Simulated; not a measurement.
Heat spreaders: bulk value against film value

A high bulk conductivity rests on phonons with long mean free paths, and thin layers cut exactly those.

The yardstick is GaAs. Boundaries 200 nm apart add a scattering rate |v|/L to each mode. Flux 1 GW/m² across the layer. Film values, too, are means over directions. GaS is a layered crystal that conducts far less across its layers than along them, so a film with its layers lying flat would have a much lower κ and a larger temperature drop than listed.

Data:

Methods, by column: bulk κ: LDA, phonon Boltzmann equation with three-phonon and isotope scattering, 300 K, full solution, mean over directions; bulk κ by relaxation time, film κ, the median mean free path: LDA, phonon Boltzmann equation with three-phonon and isotope scattering, 300 K, relaxation-time approximation.

Working rules: share kept = film value/bulk value, both by relaxation time; drop = flux × thickness/κ; relative value = κ_film/κ_film,ref.

| crystal | bulk κ (W/(m·K)) | bulk κ, relaxation time (W/(m·K)) | κ at 200 nm (W/(m·K)) | median mean free path (nm) | measured κ near 300 K (W/(m·K)) | share kept (%) | temperature drop (K) | film κ (relative) |
|---|---|---|---|---|---|---|---|---|
| RbCl (rock salt) | 4.3 | 4.0 | 3.6 | 15 | 2.80 | 90 | 56 | 0.171 |
| KBr (rock salt) | 4.8 | 4.4 | 3.9 | 15 | 3.40 | 89 | 51 | 0.186 |
| GaAs (zinc blende), reference | 44 | 42 | 21 | 200 | – | 50 | 9.5 | 1.00 |
| GaS (P6₃/mmc) | 37 | 33 | 18 | 190 | – | 55 | 11 | 0.86 |
| AgCl (rock salt) | 0.90 | 0.64 | 0.63 | 0.89 | 1 | 98 | 320 | 0.030 |
| SrO (rock salt) | 15 | 14 | 7.9 | 120 | – | 56 | 25 | 0.38 |

Runs started from generated or typed cells of the structure named: GaAs; GaS. Spin–orbit coupling is left out unless named. LDA has no dispersion term, so the spacing of layers, chains or molecules in GaS can be off by several percent.

Worked example:

Arithmetic for RbCl:

1. share kept: 100 × 3.6/4.0 = 90 %
2. temperature drop: 1 GW/m² × 200 nm/3.6 = 56 K
3. relative film κ: 3.6/21 = 0.171

Result:

In order of relative film κ, highest first: GaAs (1.00 ± 0.18) ≈ GaS (0.86 ± 0.15), SrO (0.38 ± 0.068), KBr (0.186 ± 0.033) ≈ RbCl (0.171 ± 0.031), AgCl (0.030 ± 0.0054). The ± follows from allowances picked for this note (film κ 15 %, 10 % for the model), carried to first order and added in quadrature, each row's own inputs moving alone; ≈ joins neighbours closer than their two ± added in quadrature. On this figure 0 of 5 candidates do clearly better than the reference.

Share kept falls with the median mean free path in these rows (rank correlation −0.99 over 6 rows). The usual reason: the longer the paths that carry the heat, the more a boundary removes. Bulk κ rises with the median mean free path in these rows (rank correlation 0.99 over 6 rows). The usual reason: κ is heat capacity times speed times path, and the path varies most.

Bulk κ, computed minus measured: RbCl +54 %, KBr +41 %, AgCl −10 %.

Caveats:

For AgCl the relaxation-time bulk value and the film value leave out part of the heat flow that the bulk κ of 0.90 holds. The gap between 0.90 and 0.64 is therefore not the error of the relaxation-time approximation, and AgCl's film κ is too low and its temperature drop too high. Four-phonon, defect and interface scattering are left out, and supercells and meshes follow a common rule, not a convergence test for each crystal. Values belong to the structures named, which need not be the stable ones; other polymorphs differ. Rows were sampled with a lean to familiar crystals, related or not, whatever their agreement with measurement; tables with many equal figures were not kept. As a rule kept out of such tables: 4f compounds, open-shell compounds run without a Hubbard term, cells found unstable in the tests at hand, cells close to a higher symmetry, and runs set to a pressure or over 12 % in volume from the crystal's fullest run. A dash marks a value that is not given here.

A measured value of the kinds listed is shown where the reference table holds a checked lead value of that kind for the structure, not marked there as doubtful, approximate or recalled, whatever its agreement with ours; values from the Materials Project, the COD, web pages and sources after 2024 are not used, and direct gaps only where our runs find the gap direct. Measured values: RbCl κ (lattice; room temperature; 300 K), KBr κ (lattice; room temperature; 300 K), AgCl κ (lattice; room temperature; 300 K), as given in Toher et al. 2017, arXiv:1611.05714. Differences from them hold thermal and zero-point effects unless the basis says static lattice.
